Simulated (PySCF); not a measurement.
CH4, charge -1, doublet, at the geometry of the source list (a state made from the parent by changing its charge; the spin is typed, not shown lowest) (in this run its highest filled SCF level lies above zero, so its values depend strongly on the basis, on diffuse functions most of all); PySCF with DF-PBE0/def2-TZVPD.

The PySCF input:
```python
from pyscf import gto, scf, dft
import numpy

mol = gto.Mole()
mol.atom = '''
    C    -0.000000   -0.000000    0.000000
    H    -0.706400   -0.282000   -0.768700
    H     0.115100    1.075200    0.007000
    H    -0.364700   -0.329700    0.963100
    H     0.956000   -0.463500   -0.201400
'''
mol.basis = 'def2-tzvpd'
mol.charge = -1
mol.spin = 1
mol.verbose = 4
mol.build()
print('smallest overlap eigenvalue', numpy.linalg.eigvalsh(mol.intor('int1e_ovlp'))[0])

mf = dft.UKS(mol)
mf.xc = 'pbe0'
mf = mf.density_fit(auxbasis='def2-universal-jkfit')
mf = scf.addons.remove_linear_dep_(mf, threshold=1e-5, lindep=1e-5)
mf.kernel()
mf.analyze()
```

Q: Predict the main parts of the log of this PySCF run.

A: 
```
PySCF version 2.14.0

[INPUT] verbose = 4
[INPUT] num. atoms = 5
[INPUT] num. electrons = 11
[INPUT] charge = -1
[INPUT] spin (= nelec alpha-beta = 2S) = 1
[INPUT] symmetry False subgroup None
[INPUT] Mole.unit = angstrom
[INPUT] Symbol           X                Y                Z      unit          X                Y                Z       unit  Magmom
[INPUT]  1 C      0.000000000000   0.000000000000   0.000000000000 AA    0.000000000000   0.000000000000   0.000000000000 Bohr   0.0
[INPUT]  2 H     -0.706400000000  -0.282000000000  -0.768700000000 AA   -1.334902534393  -0.532902767127  -1.452632471953 Bohr   0.0
[INPUT]  3 H      0.115100000000   1.075200000000   0.007000000000 AA    0.217507476937   2.031833529132   0.013228082872 Bohr   0.0
[INPUT]  4 H     -0.364700000000  -0.329700000000   0.963100000000 AA   -0.689183117629  -0.623042703269   1.819995230569 Bohr   0.0
[INPUT]  5 H      0.956000000000  -0.463500000000  -0.201400000000 AA    1.806578175084  -0.875888058736  -0.380590841487 Bohr   0.0

nuclear repulsion = 13.5427098378268
number of shells = 33
number of NR pGTOs = 96
number of NR cGTOs = 73
basis = def2-tzvpd
ecp = {}
input.py:22: DeprecationWarning: remove_linear_dep_ is deprecated and will be removed in a future release. Linear dependency handling is now built into the SCF procedure by default. Linear dependency removal can be controlled using the following settings:
  pyscf.scf.hf.remove_overlap_zero_eigenvalue = True
  pyscf.scf.hf.overlap_zero_eigenvalue_threshold = 1e-6

  mf = scf.addons.remove_linear_dep_(mf, threshold=1e-5, lindep=1e-5)
smallest overlap eigenvalue 2.771388392599298e-05
Applying remove_linear_dep_ on SCF object.
Using canonical orthogonalization with threshold 1e-05

******** <class 'pyscf.df.df_jk.DFUKS'> ********
method = DFUKS
initial guess = minao
damping factor = 0
level_shift factor = 0
DIIS = <class 'pyscf.scf.diis.CDIIS'>
diis_start_cycle = 1
diis_space = 8
diis_damp = 0
SCF conv_tol = 1e-09
SCF conv_tol_grad = None
SCF max_cycles = 50
direct_scf = False
number electrons alpha = 6  beta = 5
XC library pyscf.dft.libxc version 7.1.2
    S. Lehtola, C. Steigemann, M. J. T. Oliveira, and M. A. L. Marques,  SoftwareX 7, 1–5 (2018)
XC functionals = pbe0
    C. Adamo and V. Barone,  J. Chem. Phys. 110, 6158 (1999)
    M. Ernzerhof and G. E. Scuseria,  J. Chem. Phys. 110, 5029 (1999)
radial grids:
    Treutler-Ahlrichs [JCP 102, 346 (1995); DOI:10.1063/1.469408] (M4) radial grids

becke partition: Becke, JCP 88, 2547 (1988); DOI:10.1063/1.454033
pruning grids: <function nwchem_prune>
grids dens level: 3
symmetrized grids: False
atomic radii adjust function: <function treutler_atomic_radii_adjust>
small_rho_cutoff = 0
Set gradient conv threshold to 3.16228e-05
tot grids = 53352
******** <class 'pyscf.df.df.DF'> ********
auxbasis = def2-universal-jkfit
init E= -40.2823562607771

cycle= 1 E= -40.3675483714523  delta_E= -0.0852  |g|= 0.257  |ddm|= 45.6
cycle= 2 E= -40.3631351455586  delta_E= 0.00441  |g|= 0.309  |ddm|= 95.8
cycle= 3 E= -40.4154901197489  delta_E= -0.0524  |g|= 0.0107  |ddm|= 6.95
cycle= 4 E= -40.4157853957038  delta_E= -0.000295  |g|= 0.00265  |ddm|=   22
cycle= 5 E= -40.4158041454077  delta_E= -1.87e-05  |g|= 0.000296  |ddm|= 9.93
cycle= 6 E= -40.4158043591286  delta_E= -2.14e-07  |g|= 4.84e-05  |ddm|= 1.55
cycle= 7 E= -40.4158043638757  delta_E= -4.75e-09  |g|= 1.42e-05  |ddm|= 0.172
cycle= 8 E= -40.4158043642729  delta_E= -3.97e-10  |g|= 2.31e-06  |ddm|= 0.0123
Extra cycle  E= -40.4158043642803  delta_E= -7.45e-12  |g|= 1.11e-06  |ddm|= 0.00172
converged SCF energy = -40.4158043642803  <S^2> = 0.75014418  2S+1 = 2.0001442
**** SCF Summaries ****
Total Energy =                         -40.415804364280334
Nuclear Repulsion Energy =              13.542709837826752
One-electron Energy =                  -81.846822935507504
Two-electron Energy =                   27.888308733400414
Two-electron Coulomb Energy =           34.850066875945608
DFT Exchange-Correlation Energy =       -6.961758142545193
**** MO energy ****
                             alpha | beta                alpha | beta
MO #1   energy= -10.0076549524772  | -10.0055783196141  occ= 1 | 1
MO #2   energy= -0.532737977537316 | -0.529005828525097 occ= 1 | 1
MO #3   energy= -0.220726286981975 | -0.218270616299943 occ= 1 | 1
MO #4   energy= -0.220719819484917 | -0.218264161794757 occ= 1 | 1
MO #5   energy= -0.220704837026366 | -0.218249196519051 occ= 1 | 1
MO #6   energy= 0.0997305532601587 | 0.155142435762119  occ= 1 | 0
MO #7   energy= 0.220653855371987  | 0.241140232386289  occ= 0 | 0
MO #8   energy= 0.220656084612441  | 0.241141891254751  occ= 0 | 0
MO #9   energy= 0.220657799411383  | 0.241143830304143  occ= 0 | 0
MO #10  energy= 0.25671301915259   | 0.271573652697087  occ= 0 | 0
MO #11  energy= 0.256717202719154  | 0.271576584918955  occ= 0 | 0
MO #12  energy= 0.256720551629567  | 0.271580026090905  occ= 0 | 0
MO #13  energy= 0.302973365855876  | 0.313190581915345  occ= 0 | 0
MO #14  energy= 0.302984547458769  | 0.313199471835465  occ= 0 | 0

To work with the spin densities directly, `use mulliken_meta_spin()` only printing them here.

 ** Mulliken spin pop alpha/beta on meta-lowdin orthogonal AOs **
 ** Mulliken Spin Density (per AO)  **
spin_pop of  0 C 1s        0.00001
spin_pop of  0 C 2s        0.07378
spin_pop of  0 C 3s        0.05822
spin_pop of  0 C 4s        0.18210
spin_pop of  0 C 5s        0.21219
spin_pop of  0 C 6s        0.12753
spin_pop of  0 C 2px      -0.00170
spin_pop of  0 C 2py      -0.00170
spin_pop of  0 C 2pz      -0.00170
spin_pop of  0 C 3px       0.00001
spin_pop of  0 C 3py       0.00001
spin_pop of  0 C 3pz       0.00001
spin_pop of  0 C 4px       0.00002
spin_pop of  0 C 4py       0.00002
spin_pop of  0 C 4pz       0.00002
spin_pop of  0 C 3dxy     -0.00002
spin_pop of  0 C 3dyz     -0.00001
spin_pop of  0 C 3dz^2    -0.00003
spin_pop of  0 C 3dxz     -0.00003
spin_pop of  0 C 3dx2-y2   -0.00003
spin_pop of  0 C 4dxy     -0.00000
spin_pop of  0 C 4dyz     -0.00000
spin_pop of  0 C 4dz^2    -0.00001
spin_pop of  0 C 4dxz     -0.00001
spin_pop of  0 C 4dx2-y2   -0.00001
spin_pop of  0 C 5dxy     -0.00000
spin_pop of  0 C 5dyz     -0.00000
spin_pop of  0 C 5dz^2    -0.00001
spin_pop of  0 C 5dxz     -0.00001
spin_pop of  0 C 5dx2-y2   -0.00001
spin_pop of  0 C 4f-3      0.00125
spin_pop of  0 C 4f-2      0.00001
spin_pop of  0 C 4f-1      0.00055
spin_pop of  0 C 4f+0      0.00028
spin_pop of  0 C 4f+1      0.00117
spin_pop of  0 C 4f+2      0.00018
spin_pop of  0 C 4f+3      0.00001
spin_pop of  1 H 1s        0.03272
spin_pop of  1 H 2s        0.04354
spin_pop of  1 H 3s        0.00027
spin_pop of  1 H 2px       0.00100
spin_pop of  1 H 2py       0.00016
spin_pop of  1 H 2pz       0.00118
spin_pop of  1 H 3px       0.00347
spin_pop of  1 H 3py       0.00053
spin_pop of  1 H 3pz       0.00411
spin_pop of  2 H 1s        0.03272
spin_pop of  2 H 2s        0.04354
spin_pop of  2 H 3s        0.00027
spin_pop of  2 H 2px       0.00003
spin_pop of  2 H 2py       0.00231
spin_pop of  2 H 2pz       0.00000
spin_pop of  2 H 3px       0.00007
spin_pop of  2 H 3py       0.00806
spin_pop of  2 H 3pz      -0.00002
spin_pop of  3 H 1s        0.03272
spin_pop of  3 H 2s        0.04354
spin_pop of  3 H 3s        0.00027
spin_pop of  3 H 2px       0.00027
spin_pop of  3 H 2py       0.00022
spin_pop of  3 H 2pz       0.00185
spin_pop of  3 H 3px       0.00091
spin_pop of  3 H 3py       0.00074
spin_pop of  3 H 3pz       0.00646
spin_pop of  4 H 1s        0.03272
spin_pop of  4 H 2s        0.04355
spin_pop of  4 H 3s        0.00027
spin_pop of  4 H 2px       0.00183
spin_pop of  4 H 2py       0.00043
spin_pop of  4 H 2pz       0.00008
spin_pop of  4 H 3px       0.00637
spin_pop of  4 H 3py       0.00148
spin_pop of  4 H 3pz       0.00026
 ** Mulliken Spin Density (per atom)  **
spin density of  0 C =      0.65207
spin density of  1 H =      0.08699
spin density of  2 H =      0.08698
spin density of  3 H =      0.08698
spin density of  4 H =      0.08698
 ** Mulliken pop alpha/beta on meta-lowdin orthogonal AOs **
 ** Mulliken pop       alpha | beta **
In total             6.00000 | 5.00000
 ** Mulliken atomic charges   ( Nelec_alpha | Nelec_beta ) **
charge of  0C =     -1.12733  (     3.88970      3.23763 )
charge of  1H =      0.03182  (     0.52758      0.44060 )
charge of  2H =      0.03183  (     0.52758      0.44059 )
charge of  3H =      0.03184  (     0.52757      0.44059 )
charge of  4H =      0.03183  (     0.52757      0.44059 )

WARN: System has nonzero charge -1; the dipole moment is origin-dependent.
Location of origin: [0. 0. 0.]

Dipole moment(X, Y, Z, Debye):  0.00001,  0.00001,  0.00007
```
